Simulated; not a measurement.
# Al₂H (quartet): from Hartree-Fock to the top rungs at distance Al1–Al2 = 4.282 Å, cc-pVDZ

Aim: climb from Hartree-Fock through coupled cluster and multireference methods for Al₂H (quartet) at one geometry and basis, and see what each rung misses.

The runs use an electronic-structure code, Gaussian basis; cc-pVDZ, core rule «outside noble gas», up to 10 orbitals frozen.

Plan: UHF; CCSD(T) on ROHF; CCSD(T) on UHF; BCCD(T) on ROHF; CISD; CCSDT(Q) on ROHF; CCSDT(Q) on UHF; CCSDTQ on ROHF; CCSDTQ on UHF; CASSCF and MRCISD+Q, 5 electrons in 5 orbitals; CASSCF and NEVPT2, 5 electrons in 5 orbitals; Full CI.

8 further runs of the same task are left out: 8 for a known fault of the program.

## (1) The geometry

The geometry derives from a PBE0/def2-TZVP stationary point (not a proven minimum). One bond is set to the value named and the two fragments are kept rigid.

3 atoms, charge 0, spin multiplicity 4.

Atoms are counted from 1 here; the program's logs count them from 0.

Bond lengths: Al1–H3 1.583 Å.

In the tables R marks a restricted open-shell determinant and U an unrestricted one; 'pair' is the active space of 5 electrons in 5 orbitals; energies count from the table's Hartree-Fock row.

## (2) UHF

in.yaml reads:

```yaml
crystal:
  periodic: [false, false, false]
  atoms:
    - {symbol: Al, position_ang: [0.000000, 0.000000, 0.899584]}
    - {symbol: Al, position_ang: [0.000000, 0.000000, -3.382416]}
    - {symbol: H, position_ang: [0.000000, 0.000000, 2.482831]}
basis:
  gaussian: {orbitals: cc-pVDZ}
magnetization: {spin_polarized: true, initial_magnetization: 3}
hamiltonian: {xc: hf}
output: {orbitals: {seedname: orbitals}}
```

The run is started by

```
> dft run in.yaml --threads 1 --pin off --events-out ev --progress --plain --max-ram 4096MiB --backend cpu
```

Output:

```text
Functional definition: HF
  name "HF"
  cite "Fock, Z. Phys. 61, 126 (1930) doi:10.1007/BF01340294"
  parent pbe
  exchange = exact_x
  correlation = 0
406 factors; integrals over basis functions are off by at most 1.1e-3 eV
mean field evaluation 1: about -13175.8862 eV, gradient 6.3e0 eV
mean field evaluation 2: about -13175.8888 eV, gradient 6.3e0 eV
mean field evaluation 4: about -13176.8808 eV, gradient 1.5e0 eV
mean field evaluation 8: about -13176.9733 eV, gradient 1.7e-1 eV
mean field evaluation 16: about -13176.9754 eV, gradient 2.9e-3 eV
mean field evaluation 32: about -13178.0796 eV, gradient 2.7e-5 eV
mean field evaluation 64: about -13177.9511 eV, gradient 1.3e-1 eV
mean field evaluation 96: about -13178.0721 eV, gradient 2.2e-1 eV
mean field evaluation 128: about -13178.0041 eV, gradient 3.6e-2 eV
mean field evaluation 160: about -13178.0042 eV, gradient 2.3e-2 eV
mean field evaluation 192: about -13177.9888 eV, gradient 3.8e-1 eV
mean field -13178.07956947 eV, -484.2854917549 hartree, gradient 7.0e-6 eV, S^2 3.770988; 10 other end points of the search recorded, 0 dependent functions left out
reference -13178.07956947 eV, -484.2854917549 hartree; 15, 12 occupied and 26, 29 virtual orbitals, 406 factors
Total energy: -13178.07956947 eV, -484.2854917549 hartree
```

It took 1.4 s on 1 thread of AMD EPYC 7R13, shared host.

From the report: ⟨S²⟩ of the determinant 3.771 (pure quartet: 3.75).

## (3) CCSD(T) on ROHF

in.yaml, as its differences from that of step 2:

```diff
@@ -8,4 +8,4 @@
   gaussian: {orbitals: cc-pVDZ}
-magnetization: {spin_polarized: true, initial_magnetization: 3}
-hamiltonian: {xc: hf}
-output: {orbitals: {seedname: orbitals}}
+magnetization: {spin_polarized: false, initial_magnetization: 3}
+correlation: {method: ccsd_t, electrons: outside_noble_gas}
+output: {forces: true}
```

Same command.

Output, shortened:

```text
Functional definition: HF
  name "HF"
  cite "Fock, Z. Phys. 61, 126 (1930) doi:10.1007/BF01340294"
  parent pbe
[...]
406 factors; integrals over basis functions are off by at most 1.1e-3 eV
[...]
mean field -13177.95216455 eV, -484.2808097104 hartree, gradient 2.9e-6 eV, S^2 3.750000; 22 other end points of the search recorded, 0 dependent functions left out
[...]
determinant -13177.95216455 eV, -484.2808097104 hartree, with singles and doubles -13180.72473020 eV, -484.3826996186 hartree
determinant -13177.87117429 eV, -484.2778333732 hartree, with singles and doubles -13180.64245118 eV, -484.3796759204 hartree
determinant -13177.81146429 eV, -484.2756390713 hartree, with singles and doubles -13180.59189212 eV, -484.3778179094 hartree
determinant -13176.97130333 eV, -484.2447637256 hartree, with singles and doubles -13179.32816384 eV, -484.3313767517 hartree
[...]
10 core orbitals not correlated: weight in the atoms' cores, before any rotation towards them, 1.000 or more for the frozen orbitals, at most 0.000 for the correlated occupied ones
reference -13177.95216455 eV, -484.2808097104 hartree; 5, 2 occupied and 26, 29 virtual orbitals, 406 factors
second order -1.85359165 eV of doubles, -0.06958856 eV of singles
cycle   1  -2.77268765 eV  change   -4.6e-8 eV  update   2.7e-6
[...]
cycle   8  -2.77268962 eV  change    4.0e-8 eV  update   6.5e-8
perturbative correction -0.05805216 eV, -0.0021333775 hartree
[...]
Total energy: -13180.78290632 eV, -484.3848375518 hartree
Atom 0 at     0.000000     0.000000     0.899584 Å, force     0.000000     0.000000    -0.442923 eV/Å
Atom 1 at     0.000000     0.000000    -3.382416 Å, force    -0.000000     0.000000     0.153243 eV/Å
Atom 2 at     0.000000     0.000000     2.482831 Å, force     0.000000     0.000000     0.289680 eV/Å
Dipole moment:     0.000000    -0.000000    -0.141790 e Å
```

Wall time 11 s (1 thread of AMD EPYC 7R13, shared host).

From the report: correlation -2.8307 eV; T1 0.033; largest double amplitude 0.10.

## (4) CCSD(T) on UHF

in.yaml, as its differences from that of step 3:

```diff
@@ -8,3 +8,3 @@
   gaussian: {orbitals: cc-pVDZ}
-magnetization: {spin_polarized: false, initial_magnetization: 3}
+magnetization: {spin_polarized: true, initial_magnetization: 3}
 correlation: {method: ccsd_t, electrons: outside_noble_gas}
```

The command is unchanged.

Output, shortened:

```text
Functional definition: HF
  name "HF"
  cite "Fock, Z. Phys. 61, 126 (1930) doi:10.1007/BF01340294"
  parent pbe
[...]
406 factors; integrals over basis functions are off by at most 1.1e-3 eV
[...]
mean field -13178.07956947 eV, -484.2854917549 hartree, gradient 3.0e-6 eV, S^2 3.770987; 32 other end points of the search recorded, 0 dependent functions left out
determinant -13178.07956947 eV, -484.2854917549 hartree, with singles and doubles -13180.73068684 eV, -484.3829185211 hartree
determinant -13178.00429086 eV, -484.2827253169 hartree, with singles and doubles -13180.64956447 eV, -484.3799373293 hartree
determinant -13177.94821144 eV, -484.2806644363 hartree, with singles and doubles -13180.59931340 eV, -484.3780906365 hartree
determinant -13176.97666670 eV, -484.2449608256 hartree, with singles and doubles -13179.32866245 eV, -484.3313950753 hartree
[...]
10 core orbitals not correlated: weight in the atoms' cores, before any rotation towards them, 1.000 or more for the frozen orbitals, at most 0.000 for the correlated occupied ones
reference -13178.07956947 eV, -484.2854917549 hartree; 5, 2 occupied and 26, 29 virtual orbitals, 406 factors
second order -1.81084765 eV of doubles, -0.00000000 eV of singles
cycle   1  -2.65110180 eV  change   -1.8e-6 eV  update   3.3e-6
[...]
cycle   8  -2.65110377 eV  change    7.9e-8 eV  update   5.8e-8
perturbative correction -0.05286726 eV, -0.0019428362 hartree
[...]
Total energy: -13180.78354050 eV, -484.3848608574 hartree
Atom 0 at     0.000000     0.000000     0.899584 Å, force     0.000000    -0.000000    -0.441240 eV/Å
Atom 1 at     0.000000     0.000000    -3.382416 Å, force    -0.000000    -0.000000     0.149697 eV/Å
Atom 2 at     0.000000     0.000000     2.482831 Å, force    -0.000000     0.000000     0.291542 eV/Å
Dipole moment:    -0.000000     0.000000    -0.140534 e Å
```

Run time: 9.5 s. Hardware: 1 thread of AMD EPYC 7R13, shared host.

From the report: ⟨S²⟩ of the determinant 3.771 (pure quartet: 3.75); correlation -2.7040 eV; T1 0.024; largest double amplitude 0.10.

## (5) BCCD(T) on ROHF

in.yaml, as its differences from that of step 4:

```diff
@@ -8,4 +8,3 @@
   gaussian: {orbitals: cc-pVDZ}
-magnetization: {spin_polarized: true, initial_magnetization: 3}
-correlation: {method: ccsd_t, electrons: outside_noble_gas}
-output: {forces: true}
+magnetization: {spin_polarized: false, initial_magnetization: 3}
+correlation: {method: bccd_t, electrons: outside_noble_gas}
```

Launched as before.

Output, shortened:

```text
Functional definition: HF
  name "HF"
  cite "Fock, Z. Phys. 61, 126 (1930) doi:10.1007/BF01340294"
  parent pbe
[...]
406 factors; integrals over basis functions are off by at most 1.1e-3 eV
[...]
mean field -13177.95216455 eV, -484.2808097104 hartree, gradient 2.9e-6 eV, S^2 3.750000; 22 other end points of the search recorded, 0 dependent functions left out
[...]
determinant -13177.95216455 eV, -484.2808097104 hartree, with singles and doubles -13180.72473020 eV, -484.3826996186 hartree
determinant -13177.87117429 eV, -484.2778333732 hartree, with singles and doubles -13180.64245118 eV, -484.3796759204 hartree
determinant -13177.81146429 eV, -484.2756390713 hartree, with singles and doubles -13180.59189212 eV, -484.3778179094 hartree
determinant -13176.97130333 eV, -484.2447637256 hartree, with singles and doubles -13179.32816384 eV, -484.3313767517 hartree
[...]
determinant -13177.87117429 eV, -484.2778333732 hartree, with singles and doubles -13180.64350685 eV, -484.3797147155 hartree
determinant -13177.81146429 eV, -484.2756390713 hartree, with singles and doubles -13180.59274698 eV, -484.3778493248 hartree
determinant -13176.94125470 eV, -484.2436594587 hartree, with singles and doubles -13180.42526681 eV, -484.3716945423 hartree
[...]
10 core orbitals not correlated: weight in the atoms' cores, before any rotation towards them, 1.000 or more for the frozen orbitals, at most 0.000 for the correlated occupied ones
reference -13177.95216455 eV, -484.2808097104 hartree; 5, 2 occupied and 26, 29 virtual orbitals, 406 factors
second order -1.85359165 eV of doubles, -0.06958856 eV of singles
cycle   1  -2.77767500 eV  change   -5.0e-3 eV  update   6.7e-3
[...]
cycle  12  -2.77375602 eV  change   -9.3e-7 eV  update   4.6e-6
perturbative correction -0.05653442 eV, -0.0020776016 hartree
Total energy: -13180.78245499 eV, -484.3848209656 hartree
```

Wall time 9 s (1 thread of AMD EPYC 7R13, shared host).

From the report: correlation -2.8303 eV; largest double amplitude 0.10.

## (6) CISD

in.yaml, as its differences from that of step 5:

```diff
@@ -9,2 +9,2 @@
 magnetization: {spin_polarized: false, initial_magnetization: 3}
-correlation: {method: bccd_t, electrons: outside_noble_gas}
+correlation: {active_space: {ras: {orbitals: [2, 3, 26], electrons: 7, max_holes: 2, max_particles: 2}, fixed_orbitals: true}}
```

The command is unchanged.

Output, shortened:

```text
Functional definition: HF
  name "HF"
  cite "Fock, Z. Phys. 61, 126 (1930) doi:10.1007/BF01340294"
  parent pbe
[...]
406 factors; integrals over basis functions are off by at most 1.1e-3 eV
[...]
mean field -13177.95216455 eV, -484.2808097104 hartree, gradient 2.9e-6 eV, S^2 3.750000; 17 other end points of the search recorded, 0 dependent functions left out
reference -13177.95216455 eV, -484.2808097104 hartree; 15, 12 occupied and 26, 29 virtual orbitals, 406 factors
state -13180.58103794 eV, -484.3774190254 hartree
Total energy: -13180.58103794 eV, -484.3774190254 hartree
```

Wall time 2.5 s (1 thread of AMD EPYC 7R13, shared host).

From the report: 10,048 determinants.

## (7) CCSDT(Q) on ROHF

in.yaml, as its differences from that of step 6:

```diff
@@ -9,2 +9,2 @@
 magnetization: {spin_polarized: false, initial_magnetization: 3}
-correlation: {active_space: {ras: {orbitals: [2, 3, 26], electrons: 7, max_holes: 2, max_particles: 2}, fixed_orbitals: true}}
+correlation: {method: ccsdt_q, electrons: outside_noble_gas}
```

Launched as before.

Output, shortened:

```text
Functional definition: HF
  name "HF"
  cite "Fock, Z. Phys. 61, 126 (1930) doi:10.1007/BF01340294"
  parent pbe
[...]
742 factors; integrals over basis functions are off by at most 1.9e-7 eV
[...]
mean field -13177.95222069 eV, -484.2808117736 hartree, gradient 3.0e-6 eV, S^2 3.750000; 22 other end points of the search recorded, 0 dependent functions left out
[...]
determinant -13177.95222069 eV, -484.2808117736 hartree, with singles and doubles -13180.72478778 eV, -484.3827017346 hartree
determinant -13177.87123216 eV, -484.2778354998 hartree, with singles and doubles -13180.64250740 eV, -484.3796779864 hartree
determinant -13177.81149781 eV, -484.2756403031 hartree, with singles and doubles -13180.59192841 eV, -484.3778192430 hartree
determinant -13176.97133770 eV, -484.2447649885 hartree, with singles and doubles -13179.32819185 eV, -484.3313777811 hartree
[...]
determinant -13177.87123216 eV, -484.2778354998 hartree, with singles and doubles -13180.64356327 eV, -484.3797167890 hartree
determinant -13177.81149781 eV, -484.2756403031 hartree, with singles and doubles -13180.59278346 eV, -484.3778506657 hartree
determinant -13176.94135207 eV, -484.2436630371 hartree, with singles and doubles -13180.42534536 eV, -484.3716974288 hartree
10 core orbitals not correlated: weight in the atoms' cores, before any rotation towards them, 1.000 or more for the frozen orbitals, at most 0.000 for the correlated occupied ones
reference -13177.95222069 eV, -484.2808117736 hartree; 5, 2 occupied and 26, 29 virtual orbitals, 742 factors
second order -1.85361505 eV of doubles, -0.06958811 eV of singles
cycle   1  -2.46519551 eV  change   -5.4e-1 eV  update   8.2e-2
[...]
cycle   9  -2.88477760 eV  change   -2.1e-7 eV  update   1.2e-7
perturbative correction -0.01499688 eV, -0.0005511252 hartree
Total energy: -13180.85199517 eV, -484.3873765202 hartree
```

Wall time 27 s (1 thread of AMD EPYC 7R13, shared host); peak memory 0.26 GiB.

From the report: correlation -2.8998 eV; T1 0.052; largest double amplitude 0.46.

## (8) CCSDT(Q) on UHF

in.yaml, as its differences from that of step 7:

```diff
@@ -8,3 +8,3 @@
   gaussian: {orbitals: cc-pVDZ}
-magnetization: {spin_polarized: false, initial_magnetization: 3}
+magnetization: {spin_polarized: true, initial_magnetization: 3}
 correlation: {method: ccsdt_q, electrons: outside_noble_gas}
```

Same command.

Output, shortened:

```text
Functional definition: HF
  name "HF"
  cite "Fock, Z. Phys. 61, 126 (1930) doi:10.1007/BF01340294"
  parent pbe
[...]
742 factors; integrals over basis functions are off by at most 1.9e-7 eV
[...]
mean field -13178.07962545 eV, -484.2854938121 hartree, gradient 2.0e-6 eV, S^2 3.770987; 31 other end points of the search recorded, 0 dependent functions left out
determinant -13178.07962545 eV, -484.2854938121 hartree, with singles and doubles -13180.73074475 eV, -484.3829206493 hartree
determinant -13178.00434819 eV, -484.2827274240 hartree, with singles and doubles -13180.64962014 eV, -484.3799393748 hartree
determinant -13177.94824722 eV, -484.2806657510 hartree, with singles and doubles -13180.59934962 eV, -484.3780919674 hartree
determinant -13176.97670074 eV, -484.2449620768 hartree, with singles and doubles -13179.32869087 eV, -484.3313961197 hartree
[...]
determinant -13178.00434819 eV, -484.2827274240 hartree, with singles and doubles -13180.64993294 eV, -484.3799508702 hartree
determinant -13177.94824722 eV, -484.2806657510 hartree, with singles and doubles -13180.59987422 eV, -484.3781112462 hartree
determinant -13176.97547093 eV, -484.2449168820 hartree, with singles and doubles -13180.42923196 eV, -484.3718402586 hartree
10 core orbitals not correlated: weight in the atoms' cores, before any rotation towards them, 1.000 or more for the frozen orbitals, at most 0.000 for the correlated occupied ones
reference -13178.07962545 eV, -484.2854938121 hartree; 5, 2 occupied and 26, 29 virtual orbitals, 742 factors
second order -1.81087057 eV of doubles, -0.00000000 eV of singles
cycle   1  -2.33731297 eV  change   -5.3e-1 eV  update   8.2e-2
[...]
cycle   8  -2.75480997 eV  change   -1.1e-7 eV  update   2.1e-7
perturbative correction -0.01426442 eV, -0.0005242079 hartree
Total energy: -13180.84869984 eV, -484.3872554190 hartree
```

Wall time 26 s (1 thread of AMD EPYC 7R13, shared host).

From the report: ⟨S²⟩ of the determinant 3.771 (pure quartet: 3.75); correlation -2.7691 eV; T1 0.045; largest double amplitude 0.42.

## (9) CCSDTQ on ROHF

in.yaml, as its differences from that of step 8:

```diff
@@ -8,3 +8,3 @@
   gaussian: {orbitals: cc-pVDZ}
-magnetization: {spin_polarized: true, initial_magnetization: 3}
-correlation: {method: ccsdt_q, electrons: outside_noble_gas}
+magnetization: {spin_polarized: false, initial_magnetization: 3}
+correlation: {method: ccsdtq, electrons: outside_noble_gas}
```

The run is started by

```
> dft run in.yaml --threads 2 --pin off --events-out ev --progress --plain --max-ram 24576MiB --backend cuda --devices 0, --max-vram 18GiB
```

Output, shortened:

```text
Functional definition: HF
  name "HF"
  cite "Fock, Z. Phys. 61, 126 (1930) doi:10.1007/BF01340294"
  parent pbe
[...]
742 factors; integrals over basis functions are off by at most 1.9e-7 eV
[...]
mean field -13177.95222069 eV, -484.2808117736 hartree, gradient 3.0e-6 eV, S^2 3.750000; 22 other end points of the search recorded, 0 dependent functions left out
[...]
determinant -13177.95222069 eV, -484.2808117736 hartree, with singles and doubles -13180.72478677 eV, -484.3827016975 hartree
determinant -13177.87123216 eV, -484.2778354998 hartree, with singles and doubles -13180.64250638 eV, -484.3796779491 hartree
determinant -13177.81149781 eV, -484.2756403031 hartree, with singles and doubles -13180.59192735 eV, -484.3778192041 hartree
determinant -13176.97133770 eV, -484.2447649885 hartree, with singles and doubles -13179.32819068 eV, -484.3313777381 hartree
[...]
determinant -13177.87123216 eV, -484.2778354998 hartree, with singles and doubles -13180.64356230 eV, -484.3797167535 hartree
determinant -13177.81149781 eV, -484.2756403031 hartree, with singles and doubles -13180.59278245 eV, -484.3778506283 hartree
determinant -13176.94135207 eV, -484.2436630371 hartree, with singles and doubles -13180.42534503 eV, -484.3716974166 hartree
10 core orbitals not correlated: weight in the atoms' cores, before any rotation towards them, 1.000 or more for the frozen orbitals, at most 0.000 for the correlated occupied ones
reference -13177.95222069 eV, -484.2808117736 hartree; 5, 2 occupied and 26, 29 virtual orbitals, 742 factors
second order -1.85361505 eV of doubles, -0.06958811 eV of singles
cycle   1  -2.46519640 eV  change   -5.4e-1 eV  update   8.2e-2
[...]
cycle   2  -2.91289042 eV  change    3.4e-7 eV  update   1.9e-7
WARN: these amplitudes may be one of several solutions (largest doubles amplitude 0.83, level shift 0.00 eV)
Total energy: -13180.86511111 eV, -484.3878585221 hartree
```

It took 40 s on 1 × H100 (card shared with other runs) with 2 threads of AMD EPYC 7R13, shared host; peak host memory 0.9 GiB.

From the report: correlation -2.9129 eV; T1 0.077; largest double amplitude 0.83. The report flags that the cluster equations may have other roots.

## (10) CCSDTQ on UHF

in.yaml, as its differences from that of step 9:

```diff
@@ -8,3 +8,3 @@
   gaussian: {orbitals: cc-pVDZ}
-magnetization: {spin_polarized: false, initial_magnetization: 3}
+magnetization: {spin_polarized: true, initial_magnetization: 3}
 correlation: {method: ccsdtq, electrons: outside_noble_gas}
```

The command is unchanged.

Output, shortened:

```text
Functional definition: HF
  name "HF"
  cite "Fock, Z. Phys. 61, 126 (1930) doi:10.1007/BF01340294"
  parent pbe
[...]
742 factors; integrals over basis functions are off by at most 1.9e-7 eV
[...]
mean field -13178.07962545 eV, -484.2854938121 hartree, gradient 2.2e-6 eV, S^2 3.770987; 31 other end points of the search recorded, 0 dependent functions left out
determinant -13178.07962545 eV, -484.2854938121 hartree, with singles and doubles -13180.73074321 eV, -484.3829205926 hartree
determinant -13178.00434819 eV, -484.2827274240 hartree, with singles and doubles -13180.64961895 eV, -484.3799393314 hartree
determinant -13177.94824722 eV, -484.2806657510 hartree, with singles and doubles -13180.59934876 eV, -484.3780919359 hartree
determinant -13176.97670074 eV, -484.2449620768 hartree, with singles and doubles -13179.32868952 eV, -484.3313960700 hartree
[...]
determinant -13178.00434819 eV, -484.2827274240 hartree, with singles and doubles -13180.64993184 eV, -484.3799508296 hartree
determinant -13177.94824722 eV, -484.2806657510 hartree, with singles and doubles -13180.59987320 eV, -484.3781112086 hartree
determinant -13176.97547093 eV, -484.2449168820 hartree, with singles and doubles -13180.42922850 eV, -484.3718401317 hartree
10 core orbitals not correlated: weight in the atoms' cores, before any rotation towards them, 1.000 or more for the frozen orbitals, at most 0.000 for the correlated occupied ones
reference -13178.07962545 eV, -484.2854938121 hartree; 5, 2 occupied and 26, 29 virtual orbitals, 742 factors
second order -1.81087057 eV of doubles, -0.00000000 eV of singles
cycle   1  -2.33731384 eV  change   -5.3e-1 eV  update   8.2e-2
[...]
cycle  13  -2.78544742 eV  change    1.5e-7 eV  update   7.6e-7
WARN: these amplitudes may be one of several solutions (largest doubles amplitude 0.82, level shift 0.00 eV)
Total energy: -13180.86507287 eV, -484.3878571167 hartree
```

Run time: 41 s. Hardware: 1 × H100 (card shared with other runs) with 2 threads of AMD EPYC 7R13, shared host; peak host memory 0.9 GiB.

From the report: ⟨S²⟩ of the determinant 3.771 (pure quartet: 3.75); correlation -2.7854 eV; T1 0.072; largest double amplitude 0.82. The report flags that the cluster equations may have other roots.

(Part 1 of 2 ends here.)
